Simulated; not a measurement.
# CHSi (quartet): PBE, BLYP, r2SCAN, B97M-V, PBE0, B3LYP over vertical spin and charge gaps, def2-QZVPP

Aim: run CHSi (quartet) with these functionals over vertical spin and charge gaps, and hold them against the top wave-function level at the same points.

Method: def2-QZVPP, all electrons in the functionals; program: unnamed code, Gaussian basis.

Plan: PBE, BLYP, r2SCAN, B97M-V, PBE0, B3LYP, at charge 0, quartet; charge 0, doublet; charge 0, sextet; charge 1, triplet; charge 1, quintet.

## Step 1: The system

The geometry is a PBE0/def2-TZVP stationary point (not a proven minimum).

3 atoms, charge 0, spin multiplicity 4.

Atoms are counted from 1 here; the program's logs count them from 0.

Bond lengths: Si1–C2 1.893 Å, C2–H3 1.096 Å. Angles: Si1–C2–H3 133.1°.

No dispersion term is added; B97M-V holds VV10 nonlocal correlation. B3LYP takes the VWN-RPA correlation.

The geometry shown and the zero of energy belong to the point charge 0, quartet. The yardstick, UCCSD(T), and other wave-function levels (R restricted, U unrestricted, valence and pair active spaces) come from earlier runs.

## Step 2: PBE, charge 0, quartet

Contents of in.yaml:

```yaml
crystal:
  periodic: [false, false, false]
  atoms:
    - {symbol: Si, position_ang: [0.000000, 0.032553, 0.617233]}
    - {symbol: C, position_ang: [0.000000, -0.127023, -1.268554]}
    - {symbol: H, position_ang: [0.000000, 0.606549, -2.082531]}
basis:
  gaussian: {orbitals: "def2-QZVPP.json"}
magnetization: {spin_polarized: true, initial_magnetization: 3}
hamiltonian: {xc: {name: PBE}}
output: {orbitals: {seedname: orbitals}}
```

The run is started by

```sh
dft run in.yaml --threads 2 --pin off --events-out ev --progress --plain --max-ram 24576MiB --backend cuda --devices 0, --max-vram 18GiB
```

The log of the run (excerpt; [...] marks lines left out):

```text
Functional definition: PBE
  name "PBE"
  cite "Perdew, Burke & Ernzerhof, Phys. Rev. Lett. 77, 3865 (1996) doi:10.1103/PhysRevLett.77.3865"
  parent pbe
[...]
586 factors; their error is unknown
[...]
mean field -8920.02666452 eV, -327.8049337099 hartree, gradient 7.9e-6 eV, S^2 3.759007; 8 other end points of the search recorded, 0 dependent functions left out
reference -8920.02670149 eV, -327.8049350684 hartree; 12, 9 occupied and 145, 148 virtual orbitals, 586 factors
Total energy: -8920.02670149 eV, -327.8049350684 hartree
```

It took 23 s on 1 × H100 (card shared with other runs) with 2 threads of AMD EPYC 7R13, shared host; peak host memory 0.78 GiB.

From the report: ⟨S²⟩ of the determinant 3.759 (pure quartet: 3.75).

## Step 3: PBE, charge 0, doublet

in.yaml, as its differences from that of step 2:

```diff
@@ -8,3 +8,3 @@
   gaussian: {orbitals: "def2-QZVPP.json"}
-magnetization: {spin_polarized: true, initial_magnetization: 3}
+magnetization: {spin_polarized: true, initial_magnetization: 1}
 hamiltonian: {xc: {name: PBE}}
```

Same command.

The log of the run (excerpt; [...] marks lines left out):

```text
Functional definition: PBE
  name "PBE"
  cite "Perdew, Burke & Ernzerhof, Phys. Rev. Lett. 77, 3865 (1996) doi:10.1103/PhysRevLett.77.3865"
  parent pbe
[...]
586 factors; their error is unknown
[...]
mean field -8921.54264373 eV, -327.8606449183 hartree, gradient 8.0e-6 eV, S^2 0.763867; 9 other end points of the search recorded, 0 dependent functions left out
reference -8921.54267830 eV, -327.8606461888 hartree; 11, 10 occupied and 146, 147 virtual orbitals, 586 factors
Total energy: -8921.54267830 eV, -327.8606461888 hartree
```

Run time: 19 s. Hardware: 1 × H100 (card shared with other runs) with 2 threads of AMD EPYC 7R13, shared host; peak host memory 0.78 GiB.

From the report: ⟨S²⟩ of the determinant 0.764 (pure doublet: 0.75).

From charge 0, quartet: -146.3 kJ/mol.

## Step 4: PBE, charge 0, sextet

in.yaml, as its differences from that of step 3:

```diff
@@ -8,3 +8,3 @@
   gaussian: {orbitals: "def2-QZVPP.json"}
-magnetization: {spin_polarized: true, initial_magnetization: 1}
+magnetization: {spin_polarized: true, initial_magnetization: 5}
 hamiltonian: {xc: {name: PBE}}
```

Launched as before.

The log of the run (excerpt; [...] marks lines left out):

```text
Functional definition: PBE
  name "PBE"
  cite "Perdew, Burke & Ernzerhof, Phys. Rev. Lett. 77, 3865 (1996) doi:10.1103/PhysRevLett.77.3865"
  parent pbe
[...]
586 factors; their error is unknown
[...]
mean field -8917.05686271 eV, -327.6957955065 hartree, gradient 2.7e-5 eV, S^2 8.754694; 0 other end points of the search recorded, 0 dependent functions left out
reference -8917.05690071 eV, -327.6957969027 hartree; 13, 8 occupied and 144, 149 virtual orbitals, 586 factors
Total energy: -8917.05690071 eV, -327.6957969027 hartree
```

Wall time 9 s (1 × H100 (card shared with other runs) with 2 threads of AMD EPYC 7R13, shared host); peak host memory 0.77 GiB.

From the report: ⟨S²⟩ of the determinant 8.755 (pure sextet: 8.75).

From charge 0, quartet: +286.5 kJ/mol.

## Step 5: PBE, charge 1, triplet

in.yaml, as its differences from that of step 4:

```diff
@@ -8,3 +8,4 @@
   gaussian: {orbitals: "def2-QZVPP.json"}
-magnetization: {spin_polarized: true, initial_magnetization: 5}
+total_charge: 1
+magnetization: {spin_polarized: true, initial_magnetization: 2}
 hamiltonian: {xc: {name: PBE}}
```

Launched as before.

The log of the run (excerpt; [...] marks lines left out):

```text
Functional definition: PBE
  name "PBE"
  cite "Perdew, Burke & Ernzerhof, Phys. Rev. Lett. 77, 3865 (1996) doi:10.1103/PhysRevLett.77.3865"
  parent pbe
[...]
586 factors; their error is unknown
[...]
mean field -8913.07856348 eV, -327.5495957064 hartree, gradient 3.4e-5 eV, S^2 2.022052; 0 other end points of the search recorded, 0 dependent functions left out
reference -8913.07860322 eV, -327.5495971666 hartree; 11, 9 occupied and 146, 148 virtual orbitals, 586 factors
Total energy: -8913.07860322 eV, -327.5495971666 hartree
```

Wall time 7 s (1 × H100 (card shared with other runs) with 2 threads of AMD EPYC 7R13, shared host); peak host memory 0.77 GiB.

From the report: ⟨S²⟩ of the determinant 2.022 (pure triplet: 2.00).

From charge 0, quartet: +670.4 kJ/mol.

## Step 6: PBE, charge 1, quintet

in.yaml, as its differences from that of step 5:

```diff
@@ -9,3 +9,3 @@
 total_charge: 1
-magnetization: {spin_polarized: true, initial_magnetization: 2}
+magnetization: {spin_polarized: true, initial_magnetization: 4}
 hamiltonian: {xc: {name: PBE}}
```

Launched as before.

The log of the run (excerpt; [...] marks lines left out):

```text
Functional definition: PBE
  name "PBE"
  cite "Perdew, Burke & Ernzerhof, Phys. Rev. Lett. 77, 3865 (1996) doi:10.1103/PhysRevLett.77.3865"
  parent pbe
[...]
586 factors; their error is unknown
[...]
mean field -8909.86071984 eV, -327.4313421335 hartree, gradient 2.1e-5 eV, S^2 6.003993; 4 other end points of the search recorded, 0 dependent functions left out
reference -8909.86076479 eV, -327.4313437856 hartree; 12, 8 occupied and 145, 149 virtual orbitals, 586 factors
Total energy: -8909.86076479 eV, -327.4313437856 hartree
```

Run time: 5.5 s. Hardware: 1 × H100 (card shared with other runs) with 2 threads of AMD EPYC 7R13, shared host; peak host memory 0.78 GiB.

From the report: ⟨S²⟩ of the determinant 6.004 (pure quintet: 6.00).

From charge 0, quartet: +980.9 kJ/mol.

## Step 7: BLYP, charge 0, quartet

in.yaml, as its differences from that of step 6:

```diff
@@ -8,5 +8,3 @@
   gaussian: {orbitals: "def2-QZVPP.json"}
-total_charge: 1
-magnetization: {spin_polarized: true, initial_magnetization: 4}
-hamiltonian: {xc: {name: PBE}}
-output: {orbitals: {seedname: orbitals}}
+magnetization: {spin_polarized: true, initial_magnetization: 3}
+hamiltonian: {xc: {name: BLYP}}
```

Launched as before.

The log of the run (excerpt; [...] marks lines left out):

```text
Functional definition: BLYP
  name "BLYP"
  cite "Becke, Phys. Rev. A 38, 3098 (1988) doi:10.1103/PhysRevA.38.3098"
  cite "Lee, Yang & Parr, Phys. Rev. B 37, 785 (1988) doi:10.1103/PhysRevB.37.785"
[...]
586 factors; their error is unknown
[...]
mean field -8925.26937454 eV, -327.9975997496 hartree, gradient 8.9e-6 eV, S^2 3.757028; 11 other end points of the search recorded, 0 dependent functions left out
reference -8925.26963212 eV, -327.9976092153 hartree; 12, 9 occupied and 145, 148 virtual orbitals, 586 factors
Total energy: -8925.26963212 eV, -327.9976092153 hartree
```

It took 20 s on 1 × H100 (card shared with other runs) with 2 threads of AMD EPYC 7R13, shared host; peak host memory 0.78 GiB.

From the report: ⟨S²⟩ of the determinant 3.757 (pure quartet: 3.75).

## Step 8: BLYP, charge 0, doublet

in.yaml, as its differences from that of step 7:

```diff
@@ -8,3 +8,3 @@
   gaussian: {orbitals: "def2-QZVPP.json"}
-magnetization: {spin_polarized: true, initial_magnetization: 3}
+magnetization: {spin_polarized: true, initial_magnetization: 1}
 hamiltonian: {xc: {name: BLYP}}
```

The command is unchanged.

The log of the run (excerpt; [...] marks lines left out):

```text
Functional definition: BLYP
  name "BLYP"
  cite "Becke, Phys. Rev. A 38, 3098 (1988) doi:10.1103/PhysRevA.38.3098"
  cite "Lee, Yang & Parr, Phys. Rev. B 37, 785 (1988) doi:10.1103/PhysRevB.37.785"
[...]
586 factors; their error is unknown
[...]
mean field -8926.90428671 eV, -328.0576816637 hartree, gradient 1.3e-6 eV, S^2 0.760925; 10 other end points of the search recorded, 0 dependent functions left out
reference -8926.90454528 eV, -328.0576911659 hartree; 11, 10 occupied and 146, 147 virtual orbitals, 586 factors
Total energy: -8926.90454528 eV, -328.0576911659 hartree
```

It took 15 s on 1 × H100 (card shared with other runs) with 2 threads of AMD EPYC 7R13, shared host; peak host memory 0.79 GiB.

From the report: ⟨S²⟩ of the determinant 0.761 (pure doublet: 0.75).

From charge 0, quartet: -157.7 kJ/mol.

## Step 9: BLYP, charge 0, sextet

in.yaml, as its differences from that of step 8:

```diff
@@ -8,3 +8,3 @@
   gaussian: {orbitals: "def2-QZVPP.json"}
-magnetization: {spin_polarized: true, initial_magnetization: 1}
+magnetization: {spin_polarized: true, initial_magnetization: 5}
 hamiltonian: {xc: {name: BLYP}}
```

Same command.

The log of the run (excerpt; [...] marks lines left out):

```text
Functional definition: BLYP
  name "BLYP"
  cite "Becke, Phys. Rev. A 38, 3098 (1988) doi:10.1103/PhysRevA.38.3098"
  cite "Lee, Yang & Parr, Phys. Rev. B 37, 785 (1988) doi:10.1103/PhysRevB.37.785"
[...]
586 factors; their error is unknown
[...]
mean field -8921.92889107 eV, -327.8748392462 hartree, gradient 2.5e-5 eV, S^2 8.754102; 0 other end points of the search recorded, 0 dependent functions left out
reference -8921.92914708 eV, -327.8748486544 hartree; 13, 8 occupied and 144, 149 virtual orbitals, 586 factors
Total energy: -8921.92914708 eV, -327.8748486544 hartree
```

Run time: 8 s. Hardware: 1 × H100 (card shared with other runs) with 2 threads of AMD EPYC 7R13, shared host; peak host memory 0.76 GiB.

From the report: ⟨S²⟩ of the determinant 8.754 (pure sextet: 8.75).

From charge 0, quartet: +322.3 kJ/mol.

## Step 10: BLYP, charge 1, triplet

in.yaml, as its differences from that of step 9:

```diff
@@ -8,3 +8,4 @@
   gaussian: {orbitals: "def2-QZVPP.json"}
-magnetization: {spin_polarized: true, initial_magnetization: 5}
+total_charge: 1
+magnetization: {spin_polarized: true, initial_magnetization: 2}
 hamiltonian: {xc: {name: BLYP}}
```

Launched as before.

The log of the run (excerpt; [...] marks lines left out):

```text
Functional definition: BLYP
  name "BLYP"
  cite "Becke, Phys. Rev. A 38, 3098 (1988) doi:10.1103/PhysRevA.38.3098"
  cite "Lee, Yang & Parr, Phys. Rev. B 37, 785 (1988) doi:10.1103/PhysRevB.37.785"
[...]
586 factors; their error is unknown
[...]
mean field -8918.54583106 eV, -327.7505140839 hartree, gradient 9.2e-6 eV, S^2 2.016233; 0 other end points of the search recorded, 0 dependent functions left out
reference -8918.54609944 eV, -327.7505239468 hartree; 11, 9 occupied and 146, 148 virtual orbitals, 586 factors
Total energy: -8918.54609944 eV, -327.7505239468 hartree
```

Wall time 5.5 s (1 × H100 (card shared with other runs) with 2 threads of AMD EPYC 7R13, shared host); peak host memory 0.77 GiB.

From the report: ⟨S²⟩ of the determinant 2.016 (pure triplet: 2.00).

From charge 0, quartet: +648.7 kJ/mol.

## Step 11: BLYP, charge 1, quintet

in.yaml, as its differences from that of step 10:

```diff
@@ -9,3 +9,3 @@
 total_charge: 1
-magnetization: {spin_polarized: true, initial_magnetization: 2}
+magnetization: {spin_polarized: true, initial_magnetization: 4}
 hamiltonian: {xc: {name: BLYP}}
```

Launched as before.

The log of the run (excerpt; [...] marks lines left out):

```text
Functional definition: BLYP
  name "BLYP"
  cite "Becke, Phys. Rev. A 38, 3098 (1988) doi:10.1103/PhysRevA.38.3098"
  cite "Lee, Yang & Parr, Phys. Rev. B 37, 785 (1988) doi:10.1103/PhysRevB.37.785"
[...]
586 factors; their error is unknown
[...]
mean field -8915.06058726 eV, -327.6224337368 hartree, gradient 2.1e-5 eV, S^2 6.003590; 4 other end points of the search recorded, 0 dependent functions left out
reference -8915.06085954 eV, -327.6224437429 hartree; 12, 8 occupied and 145, 149 virtual orbitals, 586 factors
Total energy: -8915.06085954 eV, -327.6224437429 hartree
```

Wall time 8 s (1 × H100 (card shared with other runs) with 2 threads of AMD EPYC 7R13, shared host); peak host memory 0.78 GiB.

From the report: ⟨S²⟩ of the determinant 6.004 (pure quintet: 6.00).

From charge 0, quartet: +985.0 kJ/mol.

## Step 12: r2SCAN, charge 0, quartet

in.yaml, as its differences from that of step 11:

```diff
@@ -8,4 +8,3 @@
   gaussian: {orbitals: "def2-QZVPP.json"}
-total_charge: 1
-magnetization: {spin_polarized: true, initial_magnetization: 4}
-hamiltonian: {xc: {name: BLYP}}
+magnetization: {spin_polarized: true, initial_magnetization: 3}
+hamiltonian: {xc: {name: r2SCAN}}
```

Launched as before.

The log of the run (excerpt; [...] marks lines left out):

```text
Functional definition: r2SCAN
  name "r2SCAN"
  cite "Furness, Kaplan, Ning, Perdew & Sun, J. Phys. Chem. Lett. 11, 8208 (2020) doi:10.1021/acs.jpclett.0c02405"
  cite "Furness, Kaplan, Ning, Perdew & Sun, J. Phys. Chem. Lett. 11, 9248 (2020) doi:10.1021/acs.jpclett.0c03077"
  parent r2scan
[...]
586 factors; their error is unknown
[...]
mean field -8924.10108541 eV, -327.9546659157 hartree, gradient 1.4e-5 eV, S^2 3.769270; 6 other end points of the search recorded, 0 dependent functions left out
reference -8924.10110110 eV, -327.9546664925 hartree; 12, 9 occupied and 145, 148 virtual orbitals, 586 factors
Total energy: -8924.10110110 eV, -327.9546664925 hartree
```

Run time: 13 s. Hardware: 1 × H100 (card shared with other runs) with 2 threads of AMD EPYC 7R13, shared host; peak host memory 0.8 GiB.

From the report: ⟨S²⟩ of the determinant 3.769 (pure quartet: 3.75).

## Step 13: r2SCAN, charge 0, doublet

in.yaml, as its differences from that of step 12:

```diff
@@ -8,3 +8,3 @@
   gaussian: {orbitals: "def2-QZVPP.json"}
-magnetization: {spin_polarized: true, initial_magnetization: 3}
+magnetization: {spin_polarized: true, initial_magnetization: 1}
 hamiltonian: {xc: {name: r2SCAN}}
```

Same command.

The log of the run (excerpt; [...] marks lines left out):

```text
Functional definition: r2SCAN
  name "r2SCAN"
  cite "Furness, Kaplan, Ning, Perdew & Sun, J. Phys. Chem. Lett. 11, 8208 (2020) doi:10.1021/acs.jpclett.0c02405"
  cite "Furness, Kaplan, Ning, Perdew & Sun, J. Phys. Chem. Lett. 11, 9248 (2020) doi:10.1021/acs.jpclett.0c03077"
  parent r2scan
[...]
586 factors; their error is unknown
[...]
mean field -8925.42620136 eV, -328.0033630287 hartree, gradient 8.5e-6 eV, S^2 0.882798; 8 other end points of the search recorded, 0 dependent functions left out
reference -8925.42621634 eV, -328.0033635792 hartree; 11, 10 occupied and 146, 147 virtual orbitals, 586 factors
Total energy: -8925.42621634 eV, -328.0033635792 hartree
```

Run time: 22 s. Hardware: 1 × H100 (card shared with other runs) with 2 threads of AMD EPYC 7R13, shared host; peak host memory 0.8 GiB.

From the report: ⟨S²⟩ of the determinant 0.883 (pure doublet: 0.75).

From charge 0, quartet: -127.9 kJ/mol.

## Step 14: r2SCAN, charge 0, sextet

in.yaml, as its differences from that of step 13:

```diff
@@ -8,3 +8,3 @@
   gaussian: {orbitals: "def2-QZVPP.json"}
-magnetization: {spin_polarized: true, initial_magnetization: 1}
+magnetization: {spin_polarized: true, initial_magnetization: 5}
 hamiltonian: {xc: {name: r2SCAN}}
```

Launched as before.

The log of the run (excerpt; [...] marks lines left out):

```text
Functional definition: r2SCAN
  name "r2SCAN"
  cite "Furness, Kaplan, Ning, Perdew & Sun, J. Phys. Chem. Lett. 11, 8208 (2020) doi:10.1021/acs.jpclett.0c02405"
  cite "Furness, Kaplan, Ning, Perdew & Sun, J. Phys. Chem. Lett. 11, 9248 (2020) doi:10.1021/acs.jpclett.0c03077"
  parent r2scan
[...]
586 factors; their error is unknown
[...]
mean field -8921.52571228 eV, -327.8600226989 hartree, gradient 4.6e-5 eV, S^2 8.759452; 0 other end points of the search recorded, 0 dependent functions left out
reference -8921.52572806 eV, -327.8600232788 hartree; 13, 8 occupied and 144, 149 virtual orbitals, 586 factors
Total energy: -8921.52572806 eV, -327.8600232788 hartree
```

It took 7.5 s on 1 × H100 (card shared with other runs) with 2 threads of AMD EPYC 7R13, shared host; peak host memory 0.78 GiB.

From the report: ⟨S²⟩ of the determinant 8.759 (pure sextet: 8.75).

From charge 0, quartet: +248.5 kJ/mol.

## Step 15: r2SCAN, charge 1, triplet

in.yaml, as its differences from that of step 14:

```diff
@@ -8,3 +8,4 @@
   gaussian: {orbitals: "def2-QZVPP.json"}
-magnetization: {spin_polarized: true, initial_magnetization: 5}
+total_charge: 1
+magnetization: {spin_polarized: true, initial_magnetization: 2}
 hamiltonian: {xc: {name: r2SCAN}}
```

Same command.

The log of the run (excerpt; [...] marks lines left out):

```text
Functional definition: r2SCAN
  name "r2SCAN"
  cite "Furness, Kaplan, Ning, Perdew & Sun, J. Phys. Chem. Lett. 11, 8208 (2020) doi:10.1021/acs.jpclett.0c02405"
  cite "Furness, Kaplan, Ning, Perdew & Sun, J. Phys. Chem. Lett. 11, 9248 (2020) doi:10.1021/acs.jpclett.0c03077"
  parent r2scan
[...]
586 factors; their error is unknown
[...]
mean field -8917.03543373 eV, -327.6950080059 hartree, gradient 5.0e-5 eV, S^2 2.054376; 0 other end points of the search recorded, 0 dependent functions left out
reference -8917.03544865 eV, -327.6950085540 hartree; 11, 9 occupied and 146, 148 virtual orbitals, 586 factors
Total energy: -8917.03544865 eV, -327.6950085540 hartree
```

It took 4.4 s on 1 × H100 (card shared with other runs) with 2 threads of AMD EPYC 7R13, shared host; peak host memory 0.79 GiB.

From the report: ⟨S²⟩ of the determinant 2.054 (pure triplet: 2.00).

From charge 0, quartet: +681.7 kJ/mol.

## Step 16: r2SCAN, charge 1, quintet

in.yaml, as its differences from that of step 15:

```diff
@@ -9,3 +9,3 @@
 total_charge: 1
-magnetization: {spin_polarized: true, initial_magnetization: 2}
+magnetization: {spin_polarized: true, initial_magnetization: 4}
 hamiltonian: {xc: {name: r2SCAN}}
```

The command is unchanged.

The log of the run (excerpt; [...] marks lines left out):

```text
Functional definition: r2SCAN
  name "r2SCAN"
  cite "Furness, Kaplan, Ning, Perdew & Sun, J. Phys. Chem. Lett. 11, 8208 (2020) doi:10.1021/acs.jpclett.0c02405"
  cite "Furness, Kaplan, Ning, Perdew & Sun, J. Phys. Chem. Lett. 11, 9248 (2020) doi:10.1021/acs.jpclett.0c03077"
  parent r2scan
[...]
586 factors; their error is unknown
[...]
mean field -8914.11646752 eV, -327.5877379760 hartree, gradient 1.8e-5 eV, S^2 6.008319; 4 other end points of the search recorded, 0 dependent functions left out
reference -8914.11648414 eV, -327.5877385871 hartree; 12, 8 occupied and 145, 149 virtual orbitals, 586 factors
Total energy: -8914.11648414 eV, -327.5877385871 hartree
```

It took 5.5 s on 1 × H100 (card shared with other runs) with 2 threads of AMD EPYC 7R13, shared host; peak host memory 0.79 GiB.

From the report: ⟨S²⟩ of the determinant 6.008 (pure quintet: 6.00).

From charge 0, quartet: +963.4 kJ/mol.

## Step 17: B97M-V, charge 0, quartet

in.yaml, as its differences from that of step 16:

```diff
@@ -8,4 +8,3 @@
   gaussian: {orbitals: "def2-QZVPP.json"}
-total_charge: 1
-magnetization: {spin_polarized: true, initial_magnetization: 4}
-hamiltonian: {xc: {name: r2SCAN}}
+magnetization: {spin_polarized: true, initial_magnetization: 3}
+hamiltonian: {xc: {name: B97M-V}}
```

Launched as before.

The log of the run (excerpt; [...] marks lines left out):

```text
Functional definition: B97M-V
  name "B97M-V"
  cite "Mardirossian & Head-Gordon, J. Chem. Phys. 142, 074111 (2015) doi:10.1063/1.4907719"
  cite "Becke, J. Chem. Phys. 107, 8554 (1997) doi:10.1063/1.475007"
  cite "Vydrov & Van Voorhis, J. Chem. Phys. 133, 244103 (2010) doi:10.1063/1.3521275"
  # Of w^i u^j: cxij and so on, Table III.
[...]
  gx(w, u) = cx00 + cx01*u + cx02*u^2 + (cx10 + cx11*u)*w
[...]
  gos(w, u) = cos00 + cos01*u + cos03*u^3 + cos10*w + cos32*w^3*u^2
[...]
      + integral(e_c_pw_mod_opposite_spin*gos(b97_w_opposite, b97_u_opposite)) + vv10(b, c)
586 factors; their error is unknown
[...]
mean field -8923.36803295 eV, -327.9277267347 hartree, gradient 1.5e-5 eV, S^2 3.762264; 4 other end points of the search recorded, 0 dependent functions left out
reference -8923.36808644 eV, -327.9277287005 hartree; 12, 9 occupied and 145, 148 virtual orbitals, 586 factors
Total energy: -8923.36808644 eV, -327.9277287005 hartree
```

Run time: 10 s. Hardware: 1 × H100 (card shared with other runs) with 2 threads of AMD EPYC 7R13, shared host; peak host memory 0.82 GiB.

From the report: ⟨S²⟩ of the determinant 3.762 (pure quartet: 3.75).

(Continued in part 2 of 2.)
